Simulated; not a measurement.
# C6H12: a spread of methods and bases, part 2 of 2

Gaussian basis; the settings change from run to run. The steps go on from the part before.

### 8 r2SCAN50/aug-cc-pVDZ

Options: density fitting with cc-pVTZ-jkfit, D4 dispersion, high accuracy.

in.yaml reads:

```yaml
crystal:
  periodic: [false, false, false]
  atoms:
    - {symbol: C, position_ang: [-0.985376, -1.616275, -0.995927]}
    - {symbol: C, position_ang: [-0.372374, -0.611622, -0.377052]}
    - {symbol: C, position_ang: [0.712697, -0.864534, 0.631103]}
    - {symbol: C, position_ang: [2.042312, -0.205671, 0.282142]}
    - {symbol: C, position_ang: [-0.740080, 0.817428, -0.660396]}
    - {symbol: C, position_ang: [-1.199642, 1.589758, 0.570867]}
    - {symbol: H, position_ang: [-0.721046, -2.649721, -0.797807]}
    - {symbol: H, position_ang: [-1.772036, -1.439037, -1.721812]}
    - {symbol: H, position_ang: [0.852328, -1.943875, 0.733374]}
    - {symbol: H, position_ang: [0.384773, -0.503317, 1.613272]}
    - {symbol: H, position_ang: [2.396810, -0.536430, -0.697217]}
    - {symbol: H, position_ang: [2.805363, -0.460338, 1.020886]}
    - {symbol: H, position_ang: [1.961425, 0.883513, 0.256690]}
    - {symbol: H, position_ang: [-1.526130, 0.833831, -1.419862]}
    - {symbol: H, position_ang: [0.122466, 1.332122, -1.100552]}
    - {symbol: H, position_ang: [-1.496353, 2.605711, 0.301321]}
    - {symbol: H, position_ang: [-0.408417, 1.667346, 1.320178]}
    - {symbol: H, position_ang: [-2.056711, 1.101090, 1.040795]}
basis:
  gaussian: {orbitals: aug-cc-pVDZ, fitting: {mean_field: cc-pVTZ-jkfit}}
hamiltonian: {xc: {name: r2SCAN50}, dispersion: d4}
accuracy: high
output: {forces: true}
```

Command:

```console
$ dft run in.yaml --threads 2 --pin off --events-out ev --progress --plain --max-ram 31744MiB --backend cpu
```

The log of the run, shortened:

```text
Functional definition: r2SCAN50
  name "r2SCAN50"
  cite "Bursch, Neugebauer, Ehlert & Grimme, J. Chem. Phys. 156, 134105 (2022) doi:10.1063/5.0086040"
  cite "Furness, Kaplan, Ning, Perdew & Sun, J. Phys. Chem. Lett. 11, 8208 (2020) doi:10.1021/acs.jpclett.0c02405"
  cite "Furness, Kaplan, Ning, Perdew & Sun, J. Phys. Chem. Lett. 11, 9248 (2020) doi:10.1021/acs.jpclett.0c03077"
  parent r2scan
[...]
834 factors; integrals over basis functions are off by at most 1.5e-1 eV
[...]
mean field -6413.38151234 eV, -235.6874234323 hartree, gradient 2.0e-8 eV, S^2 0.000000; 0 other end points of the search recorded, 0 dependent functions left out
[...]
reference -6413.38151549 eV, -235.6874235480 hartree; 24, 24 occupied and 222, 222 virtual orbitals, 834 factors
Total energy: -6413.50892968 eV, -235.6921059334 hartree
[...]
Atom 8 at     0.852328    -1.943875     0.733374 Å, force    -0.006728     0.115217    -0.030928 eV/Å
Atom 9 at     0.384773    -0.503317     1.613272 Å, force     0.026046    -0.024900    -0.113193 eV/Å
Atom 10 at     2.396810    -0.536430    -0.697217 Å, force    -0.046631     0.019511     0.084553 eV/Å
Atom 11 at     2.805363    -0.460338     1.020886 Å, force    -0.084281     0.014569    -0.061874 eV/Å
Atom 12 at     1.961425     0.883513     0.256690 Å, force    -0.010890    -0.093067     0.012503 eV/Å
Atom 13 at    -1.526130     0.833831    -1.419862 Å, force     0.070333    -0.009763     0.096063 eV/Å
Atom 14 at     0.122466     1.332122    -1.100552 Å, force    -0.080837    -0.065282     0.057435 eV/Å
Atom 15 at    -1.496353     2.605711     0.301321 Å, force     0.031484    -0.100368     0.008941 eV/Å
Atom 16 at    -0.408417     1.667346     1.320178 Å, force    -0.052657    -0.011399    -0.077770 eV/Å
Atom 17 at    -2.056711     1.101090     1.040795 Å, force     0.077116     0.029575    -0.053685 eV/Å
Dipole moment:     0.056526     0.092595     0.057124 e Å
```

Run time: 21 s. Hardware: 2 threads of AMD EPYC 7R13, shared host; peak memory 0.69 GiB.

Largest force 0.119 eV/Å, dipole 0.59 D.

### 9 LC-wPBE/pcseg-2

Set apart from the defaults: charge -1, multiplicity 2, density fitting with def2-universal-jkfit, a point charge of -1.00 e beside it, relativity set to none.

in.yaml: that of step 8 with these lines changed.

```diff
@@ -22,5 +22,6 @@
 basis:
-  gaussian: {orbitals: aug-cc-pVDZ, fitting: {mean_field: cc-pVTZ-jkfit}}
-hamiltonian: {xc: {name: r2SCAN50}, dispersion: d4}
-accuracy: high
+  gaussian: {orbitals: pcseg-2, fitting: {mean_field: def2-universal-jkfit}, point_charges: [{charge: -1.00, position_ang: [6.546, -0.597, -0.361]}]}
+total_charge: -1
+magnetization: {spin_polarized: true, initial_magnetization: 1}
+hamiltonian: {xc: {name: LC-wPBE}, pseudopotentials: {relativity: none}}
 output: {forces: true}
```

Command:

```console
$ dft run in.yaml --threads 2 --pin off --events-out ev --progress --plain --max-ram 31744MiB --backend cuda --devices 0, --max-vram 18GiB
```

The log of the run, shortened:

```text
Functional definition: LC-wPBE
  name "LC-wPBE"
  cite "Vydrov & Scuseria, J. Chem. Phys. 125, 234109 (2006) doi:10.1063/1.2409292"
  cite "Heyd & Scuseria, J. Chem. Phys. 120, 7274 (2004) doi:10.1063/1.1668634"
  cite "Ernzerhof & Perdew, J. Chem. Phys. 109, 3313 (1998) doi:10.1063/1.476928"
  cite "Perdew, Burke & Ernzerhof, Phys. Rev. Lett. 77, 3865 (1996) doi:10.1103/PhysRevLett.77.3865"
  parent pbe
[...]
666 factors; integrals over basis functions are off by at most 1.0e0 eV
666 factors; integrals over basis functions are off by at most 1.1e-5 eV
[...]
mean field -6412.11307067 eV, -235.6408090608 hartree, gradient 2.3e-6 eV, S^2 0.751072; 12 other end points of the search recorded, 0 dependent functions left out
[...]
reference -6412.11307068 eV, -235.6408090612 hartree; 25, 24 occupied and 323, 324 virtual orbitals, 666 factors
[...]
Atom 8 at     0.852328    -1.943875     0.733374 Å, force     0.033293    -0.010537    -0.026633 eV/Å
Atom 9 at     0.384773    -0.503317     1.613272 Å, force    -0.038199    -0.003430    -0.144456 eV/Å
Atom 10 at     2.396810    -0.536430    -0.697217 Å, force     0.035312     0.040672     0.135286 eV/Å
Atom 11 at     2.805363    -0.460338     1.020886 Å, force     0.005079     0.009952    -0.161190 eV/Å
Atom 12 at     1.961425     0.883513     0.256690 Å, force    -0.050564    -0.083193     0.001665 eV/Å
Atom 13 at    -1.526130     0.833831    -1.419862 Å, force    -0.050572     0.196035    -0.014228 eV/Å
Atom 14 at     0.122466     1.332122    -1.100552 Å, force    -0.014802     0.031739     0.022504 eV/Å
Atom 15 at    -1.496353     2.605711     0.301321 Å, force    -0.214057     0.173765    -0.095501 eV/Å
Atom 16 at    -0.408417     1.667346     1.320178 Å, force     0.053309     0.067644     0.033009 eV/Å
Atom 17 at    -2.056711     1.101090     1.040795 Å, force    -0.163468     0.080273    -0.028267 eV/Å
Dipole moment:     1.856123    -1.753767     0.205186 e Å
```

Wall time 10 s (1 × H100 (card shared with other runs) with 2 threads of AMD EPYC 7R13, shared host); peak host memory 0.89 GiB.

Largest force 0.364 eV/Å, ⟨S²⟩ 0.751.

### 10 PBE0/6-31G*

Set apart from the defaults: atoms shaken by 0.08 Å.

in.yaml reads:

```yaml
crystal:
  periodic: [false, false, false]
  atoms:
    - {symbol: C, position_ang: [-0.886603, -1.655436, -1.083025]}
    - {symbol: C, position_ang: [-0.344069, -0.628072, -0.407125]}
    - {symbol: C, position_ang: [0.671233, -0.963421, 0.854660]}
    - {symbol: C, position_ang: [2.094182, -0.194657, 0.206968]}
    - {symbol: C, position_ang: [-0.772918, 0.916148, -0.659023]}
    - {symbol: C, position_ang: [-1.288548, 1.499646, 0.518000]}
    - {symbol: H, position_ang: [-0.703542, -2.588873, -0.707195]}
    - {symbol: H, position_ang: [-1.844089, -1.536739, -1.785435]}
    - {symbol: H, position_ang: [0.899366, -1.840509, 0.746503]}
    - {symbol: H, position_ang: [0.410609, -0.492475, 1.524926]}
    - {symbol: H, position_ang: [2.536146, -0.481579, -0.779017]}
    - {symbol: H, position_ang: [2.835701, -0.421678, 0.873129]}
    - {symbol: H, position_ang: [1.855144, 0.892412, 0.260384]}
    - {symbol: H, position_ang: [-1.391668, 0.714408, -1.338286]}
    - {symbol: H, position_ang: [0.130076, 1.268895, -1.248733]}
    - {symbol: H, position_ang: [-1.559056, 2.560797, 0.356771]}
    - {symbol: H, position_ang: [-0.454138, 1.646710, 1.454663]}
    - {symbol: H, position_ang: [-2.234016, 1.146798, 0.893727]}
basis:
  gaussian: {orbitals: "6-31G*"}
hamiltonian: {xc: {name: PBE0}}
output: {forces: true}
```

Command:

```console
$ dft run in.yaml --threads 2 --pin off --events-out ev --progress --plain --max-ram 31744MiB --backend cpu
```

The log of the run, shortened:

```text
Functional definition: PBE0
  name "PBE0"
  cite "Adamo & Barone, J. Chem. Phys. 110, 6158 (1999) doi:10.1063/1.478522"
  cite "Perdew, Burke & Ernzerhof, Phys. Rev. Lett. 77, 3865 (1996) doi:10.1103/PhysRevLett.77.3865"
  parent pbe
[...]
1251 factors; integrals over basis functions are off by at most 6.5e-4 eV
[...]
mean field -6403.86671768 eV, -235.3377611779 hartree, gradient 1.9e-5 eV, S^2 0.000000; 0 other end points of the search recorded, 0 dependent functions left out
[...]
reference -6403.86673701 eV, -235.3377618885 hartree; 24, 24 occupied and 90, 90 virtual orbitals, 1251 factors
Total energy: -6403.86673701 eV, -235.3377618885 hartree
Atom 0 at    -0.886603    -1.655436    -1.083025 Å, force    -2.768379     3.290885    -1.188561 eV/Å
Atom 1 at    -0.344069    -0.628072    -0.407125 Å, force     0.069137     0.320632     2.115998 eV/Å
[...]
Atom 8 at     0.899366    -1.840509     0.746503 Å, force     1.948961   -10.317189     0.259514 eV/Å
Atom 9 at     0.410609    -0.492475     1.524926 Å, force    -4.585983     7.981645    13.380111 eV/Å
Atom 10 at     2.536146    -0.481579    -0.779017 Å, force    -1.289956    -0.033141     0.398082 eV/Å
Atom 11 at     2.835701    -0.421678     0.873129 Å, force     2.288090    -0.296911     2.205493 eV/Å
Atom 12 at     1.855144     0.892412     0.260384 Å, force     0.537027    -0.619975    -0.278403 eV/Å
Atom 13 at    -1.391668     0.714408    -1.338286 Å, force    -6.038082    -0.790127    -5.826931 eV/Å
Atom 14 at     0.130076     1.268895    -1.248733 Å, force    -0.854035     0.766810     1.305492 eV/Å
Atom 15 at    -1.559056     2.560797     0.356771 Å, force     0.261909     0.023429    -0.191270 eV/Å
Atom 16 at    -0.454138     1.646710     1.454663 Å, force    -2.342015    -0.840942    -2.437674 eV/Å
Atom 17 at    -2.234016     1.146798     0.893727 Å, force    -0.150146    -1.106065     0.298321 eV/Å
Dipole moment:    -0.018902     0.106906     0.098135 e Å
```

It took 2.8 s on 2 threads of AMD EPYC 7R13, shared host; peak memory 0.28 GiB.

Largest force 19.181 eV/Å, dipole 0.70 D.

### 11 All runs side by side

| level | charge | multiplicity | geometry | functions | energy (eV) | time |
| --- | --- | --- | --- | --- | --- | --- |
| wB97X-V/aug-cc-pVDZ | 0 | 1 | shaken | 246 | -6412.768 | 16 s |
| r2SCANh/aug-pcseg-2 | -1 | 2 | relaxed | 552 | -6415.387 | 2.5 min |
| B3LYP5/def2-SVP | 1 | 2 | relaxed | 144 | -6399.433 | 6.5 s |
| LC-wPBE/def2-SVP | 0 | 1 | relaxed | 144 | -6409.173 | 2.9 s |
| r2SCAN/def2-mTZVP | 0 | 1 | relaxed | 150 | -6415.131 | 3.9 s |
| revPBE0/def2-TZVPP | 1 | 2 | shaken | 354 | -6379.418 | 6 s |
| r2SCAN50/aug-cc-pVDZ | 0 | 1 | relaxed | 246 | -6413.509 | 21 s |
| LC-wPBE/pcseg-2 | -1 | 2 | relaxed, point charge | 348 | -6412.113 | 10 s |
| PBE0/6-31G* | 0 | 1 | shaken | 114 | -6403.867 | 2.8 s |

### 12 Results

What follows sums up all 2 parts.

| quantity | value |
| --- | --- |
| runs | 9 |
| quickest | PBE0/6-31G*, 2.8 s |
| slowest | r2SCANh/aug-pcseg-2, 2.5 min |
| spread of total energies, same state and geometry | 6.0 eV |
| dipole, same state and geometry | 0.57 to 0.59 D |

**Reading.** Run time spans a factor of 53, from PBE0/6-31G* to r2SCANh/aug-pcseg-2. The jobs differ in tasks and options as well as level. Total energies at one charge and spin differ by 6 eV between levels, so only differences within one level mean anything. At the PBE0-D4/def2-TZVP geometry and in the same state, runs without warnings or point charges leave forces up to 0.32 eV/Å (LC-wPBE/def2-SVP), against 19.2 eV/Å where the atoms were moved.
